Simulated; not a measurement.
# BH (singlet): one geometry, many settings at distance B1–H2 = 2.338 Å, part 2 of 2

Gaussian basis; the settings change from run to run.

### 5 CASCI(4,8)/cc-pVDZ

in.yaml

```yaml
crystal:
  periodic: [false, false, false]
  atoms:
    - {symbol: B, position_ang: [0.000000, 0.000000, 0.000000]}
    - {symbol: H, position_ang: [0.000000, 0.000000, 2.338000]}
basis:
  gaussian: {orbitals: cc-pVDZ}
correlation: {active_space: {window: {electrons: 4, orbitals: 8}, fixed_orbitals: true}}
```

On the command line:

```bash
dft run in.yaml --threads 1 --pin off --events-out ev --progress --plain --max-ram 2393MiB
```

Log:

```text
Functional definition: HF
  name "HF"
  cite "Fock, Z. Phys. 61, 126 (1930) doi:10.1007/BF01340294"
  parent pbe
  exchange = exact_x
  correlation = 0
175 factors; integrals over basis functions are off by at most 2.5e-3 eV
mean field evaluation 1: about -678.9177 eV, gradient 1.2e1 eV
mean field evaluation 2: about -678.9179 eV, gradient 1.2e1 eV
mean field evaluation 4: about -680.4432 eV, gradient 1.1e0 eV
mean field evaluation 8: about -680.4545 eV, gradient 1.4e-4 eV
mean field -680.45446530 eV, -25.0062403710 hartree, gradient 9.7e-7 eV, S^2 0.000000; 0 other end points of the search recorded, 0 dependent functions left out
reference -680.45446530 eV, -25.0062403710 hartree; 3, 3 occupied and 16, 16 virtual orbitals, 175 factors
state -682.61056581 eV, -25.0854756035 hartree
Total energy: -682.61056581 eV, -25.0854756035 hartree
```

Wall time 0.09 s (1 thread of Arm Neoverse V2, shared host).

From the report: 208 determinants; active occupations 1.89, 1.80, 0.19, 0.05, 0.05, 0.01, 0.00, 0.00.

### 6 BCCD(T) on RHF/x2c-TZVPPall

in.yaml

```yaml
crystal:
  periodic: [false, false, false]
  atoms:
    - {symbol: B, position_ang: [0.000000, 0.000000, 0.000000]}
    - {symbol: H, position_ang: [0.000000, 0.000000, 2.338000]}
basis:
  gaussian: {orbitals: x2c-TZVPPall}
magnetization: {spin_polarized: false}
correlation: {method: bccd_t, electrons: outside_noble_gas}
output: {forces: true}
```

Launched as before.

Log (excerpt; [...] marks lines left out):

```text
Functional definition: HF
  name "HF"
  cite "Fock, Z. Phys. 61, 126 (1930) doi:10.1007/BF01340294"
  parent pbe
[...]
260 factors; integrals over basis functions are off by at most 8.5e-4 eV
[...]
mean field -680.74701608 eV, -25.0169914139 hartree, gradient 2.8e-6 eV, S^2 0.000000; 1 other end points of the search recorded, 0 dependent functions left out; unrestricted orbitals would lower it
1 core orbitals not correlated: weight in the atoms' cores, before any rotation towards them, 1.000 or more for the frozen orbitals, at most 0.000 for the correlated occupied ones
reference -680.74701608 eV, -25.0169914139 hartree; 2, 2 occupied and 42, 42 virtual orbitals, 260 factors
second order -2.20715694 eV of doubles, -0.00000000 eV of singles
cycle   1  -2.74744045 eV  change   -5.4e-1 eV  update   1.1e-1
[...]
cycle  13  -3.27174159 eV  change  -7.4e-11 eV  update   4.9e-7
perturbative correction -0.14111330 eV, -0.0051858181 hartree
[...]
Total energy: -684.15987097 eV, -25.1424115178 hartree
Relativity: scalar
Atom 0 at     0.000000     0.000000     0.000000 Å, force    -0.000000    -0.000000     1.851068 eV/Å
Atom 1 at     0.000000     0.000000     2.338000 Å, force    -0.000000    -0.000000    -1.851067 eV/Å
Dipole moment:     0.000000     0.000000    -0.269747 e Å
```

Run time: 0.78 s. Hardware: 1 thread of Arm Neoverse V2, shared host.

From the report: correlation -3.4129 eV; largest double amplitude 0.28.

### 7 CCSDT(Q)/B on UHF/6-31G*

in.yaml

```yaml
crystal:
  periodic: [false, false, false]
  atoms:
    - {symbol: B, position_ang: [0.000000, 0.000000, 0.000000]}
    - {symbol: H, position_ang: [0.000000, 0.000000, 2.338000]}
basis:
  gaussian: {orbitals: "6-31G*"}
magnetization: {spin_polarized: true, initial_magnetization: 0}
correlation: {method: ccsdt_q_b, electrons: valence, diis_vectors: 2}
```

Launched as before.

Log (excerpt; [...] marks lines left out):

```text
Functional definition: HF
  name "HF"
  cite "Fock, Z. Phys. 61, 126 (1930) doi:10.1007/BF01340294"
  parent pbe
[...]
268 factors; integrals over basis functions are off by at most 1.7e-7 eV
[...]
mean field -681.08601729 eV, -25.0294494786 hartree, gradient 1.2e-6 eV, S^2 0.763355; 17 other end points of the search recorded, 0 dependent functions left out
determinant -681.08601729 eV, -25.0294494786 hartree, with singles and doubles -683.14385170 eV, -25.1050734986 hartree
determinant -680.77449763 eV, -25.0180013425 hartree, with singles and doubles -682.33470974 eV, -25.0753380799 hartree
determinant -680.19492686 eV, -24.9967025095 hartree, with singles and doubles -683.21269677 eV, -25.1076035081 hartree
1 core orbitals not correlated: weight in the atoms' cores, before any rotation towards them, 1.000 or more for the frozen orbitals, at most 0.000 for the correlated occupied ones
reference -681.08601729 eV, -25.0294494786 hartree; 2, 2 occupied and 14, 14 virtual orbitals, 268 factors
second order -1.08411136 eV of doubles, -0.00000000 eV of singles
cycle   1  -1.42651634 eV  change   -3.4e-1 eV  update   6.8e-2
[...]
cycle   5  -2.23620096 eV  change    4.0e-8 eV  update   3.0e-8
perturbative correction -0.00359268 eV, -0.0001320286 hartree
Total energy: -683.32581093 eV, -25.1117603766 hartree
```

Wall time 2 s (1 thread of Arm Neoverse V2, shared host).

From the report: ⟨S²⟩ of the determinant 0.763 (pure singlet: 0.00); correlation -2.2398 eV; T1 0.159; largest double amplitude 0.42. The determinant is far from a pure spin state, so its energy mixes those of several spin states (harmless only where they are near-degenerate, as at dissociation).

### 8 CCSD on RHF/STO-3G

in.yaml

```yaml
crystal:
  periodic: [false, false, false]
  atoms:
    - {symbol: B, position_ang: [0.000000, 0.000000, 0.000000]}
    - {symbol: H, position_ang: [0.000000, 0.000000, 2.338000]}
basis:
  gaussian: {orbitals: STO-3G}
magnetization: {spin_polarized: false}
correlation: {method: ccsd, electrons: outside_noble_gas}
scf: {omitted_lower_state_checks: [cluster_reference]}
```

Same command.

Log (excerpt; [...] marks lines left out):

```text
Functional definition: HF
  name "HF"
  cite "Fock, Z. Phys. 61, 126 (1930) doi:10.1007/BF01340294"
  parent pbe
[...]
71 factors; integrals over basis functions are off by at most 1.2e-6 eV
[...]
mean field -667.79892755 eV, -24.5411579371 hartree, gradient 7.3e-7 eV, S^2 0.000000; 6 other end points of the search recorded, 0 dependent functions left out; unrestricted orbitals would lower it
1 core orbitals not correlated: weight in the atoms' cores, before any rotation towards them, 1.000 or more for the frozen orbitals, at most 0.000 for the correlated occupied ones
reference -667.79892755 eV, -24.5411579371 hartree; 2, 2 occupied and 3, 3 virtual orbitals, 71 factors
second order -2.04946102 eV of doubles, -0.00000000 eV of singles
cycle   1  -2.29204988 eV  change   -8.9e-1 eV  update   1.3e-1
[...]
cycle  14  -3.89610117 eV  change    3.0e-7 eV  update   8.6e-8
WARN: these amplitudes may be one of several solutions (largest doubles amplitude 0.50, level shift 5.72 eV)
Total energy: -671.69502872 eV, -24.6843370141 hartree
Checks for a lower state left out: cluster_reference
```

It took 0.15 s on 1 thread of Arm Neoverse V2, shared host.

From the report: correlation -3.8961 eV; T1 0.059; largest double amplitude 0.50. The report flags that the cluster equations may have other roots.

### 9 MP2 on RHF/STO-3G

in.yaml: that of step 8 with these lines changed.

```diff
@@ -8,3 +8,4 @@
 magnetization: {spin_polarized: false}
-correlation: {method: ccsd, electrons: outside_noble_gas}
-scf: {omitted_lower_state_checks: [cluster_reference]}
+correlation: {method: mp2, electrons: valence}
+accuracy: high
+output: {forces: true}
```

The command is unchanged.

Log (excerpt; [...] marks lines left out):

```text
Functional definition: HF
  name "HF"
  cite "Fock, Z. Phys. 61, 126 (1930) doi:10.1007/BF01340294"
  parent pbe
[...]
77 factors; integrals over basis functions are off by at most 5.9e-9 eV
[...]
mean field -667.79892798 eV, -24.5411579530 hartree, gradient 1.1e-8 eV, S^2 0.000000; 6 other end points of the search recorded, 0 dependent functions left out; unrestricted orbitals would lower it
unrestricted determinant -670.06167385 eV, -24.6243123299 hartree, S^2 0.8706
1 core orbitals not correlated: weight in the atoms' cores, before any rotation towards them, 1.000 or more for the frozen orbitals, at most 0.000 for the correlated occupied ones
reference -667.79892798 eV, -24.5411579530 hartree; 2, 2 occupied and 3, 3 virtual orbitals, 77 factors
second order -2.04946102 eV of doubles, -0.00000000 eV of singles
[...]
WARN: the method's energy lies above the unrestricted determinant's, so it is not that of the lowest state
Total energy: -669.84838900 eV, -24.6164742562 hartree
Atom 0 at     0.000000     0.000000     0.000000 Å, force     0.000000     0.000000     3.406022 eV/Å
Atom 1 at     0.000000     0.000000     2.338000 Å, force    -0.000000    -0.000000    -3.406022 eV/Å
Dipole moment:    -0.000000     0.000000    -0.293995 e Å
```

Wall time 0.09 s (1 thread of Arm Neoverse V2, shared host).

The report marks this result as in doubt.

### 10 MRCISD+Q(4,3)/cc-pVDZ

in.yaml

```yaml
crystal:
  periodic: [false, false, false]
  atoms:
    - {symbol: B, position_ang: [0.000000, 0.000000, 0.000000]}
    - {symbol: H, position_ang: [0.000000, 0.000000, 2.338000]}
basis:
  gaussian: {orbitals: cc-pVDZ}
correlation: {method: fic_mrcisd_q, electrons: valence, active_space: {window: {electrons: 4, orbitals: 3}}}
scf: {lower_state_search: off}
```

Launched as before.

Log (excerpt; [...] marks lines left out):

```text
Functional definition: HF
  name "HF"
  cite "Fock, Z. Phys. 61, 126 (1930) doi:10.1007/BF01340294"
  parent pbe
[...]
175 factors; integrals over basis functions are off by at most 2.5e-3 eV
[...]
mean field -680.45446530 eV, -25.0062403710 hartree, gradient 9.7e-7 eV, S^2 0.000000; 0 other end points of the search recorded, 0 dependent functions left out
reference -680.45446530 eV, -25.0062403710 hartree; 3, 3 occupied and 16, 16 virtual orbitals, 175 factors
state -681.03690486 eV, -25.0276446301 hartree
contracted CI cycle   1: correlation 0.00000000 eV, 0.0000000000 hartree, residual 8.23e0 eV
contracted CI cycle   2: correlation -1.97708035 eV, -0.0726563627 hartree, residual 3.17e0 eV
contracted CI cycle   3: correlation -2.35422393 eV, -0.0865161336 hartree, residual 1.57e0 eV
contracted CI cycle   4: correlation -2.42754352 eV, -0.0892105788 hartree, residual 5.79e-1 eV
contracted CI cycle   5: correlation -2.43708934 eV, -0.0895613814 hartree, residual 2.23e-1 eV
contracted CI cycle   6: correlation -2.43874871 eV, -0.0896223622 hartree, residual 8.34e-2 eV
contracted CI cycle   7: correlation -2.43892598 eV, -0.0896288765 hartree, residual 3.19e-2 eV
contracted CI cycle   8: correlation -2.43895832 eV, -0.0896300650 hartree, residual 1.44e-2 eV
contracted CI cycle   9: correlation -2.43896522 eV, -0.0896303188 hartree, residual 6.44e-3 eV
contracted CI cycle  10: correlation -2.43896624 eV, -0.0896303561 hartree, residual 2.23e-3 eV
contracted CI cycle  11: correlation -2.43896639 eV, -0.0896303618 hartree, residual 9.08e-4 eV
state -681.03690486 eV, -25.0276446301 hartree; corrected -683.89515793 eV, -25.1326834932 hartree
Total energy: -683.89515793 eV, -25.1326834932 hartree
Checks for a lower state left out: stability, starts, cluster_reference, orbital_swaps, neighbouring_geometries, increment
```

Run time: 0.18 s. Hardware: 1 thread of Arm Neoverse V2, shared host.

From the report: 5 determinants; active occupations 2.00, 1.92, 0.08.

### 11 All runs side by side

 † marks a result that the program doubts.

```
                                                level         correlated  functions  energy (eV)    time
       CASSCF(4,5)/def2-TZVP (mean of several states)                            37    -680.7578  0.48 s
MRCISD+Q(relaxed)(2,4)/6-31G (mean of several states)  outside noble gas         11    -682.1946  0.39 s
      MRCISD+Q(4,4)/STO-3G (mean of several states) †  outside noble gas          6    -667.3067  0.51 s
                                   CASCI(4,8)/cc-pVDZ                            19    -682.6106  0.09 s
                          BCCD(T) on RHF/x2c-TZVPPall  outside noble gas         45    -684.1599  0.78 s
                             CCSDT(Q)/B on UHF/6-31G*            valence         17    -683.3258     2 s
                                 CCSD on RHF/STO-3G †  outside noble gas          6    -671.6950  0.15 s
                                  MP2 on RHF/STO-3G †            valence          6    -669.8484  0.09 s
                                MRCISD+Q(4,3)/cc-pVDZ            valence         19    -683.8952  0.18 s
```

### 12 Outcome

The summary covers parts 1 to 2.

```
quantity                          value
    runs                              9
quickest     CASCI(4,8)/cc-pVDZ, 0.09 s
 slowest  CCSDT(Q)/B on UHF/6-31G*, 2 s
```

In words: Total energies in different bases, with other cores or another treatment of relativity can't be set against each other. CCSDT(Q)/B on UHF/6-31G* took 22 times as long as CASCI(4,8)/cc-pVDZ; the jobs differ in more than the method.
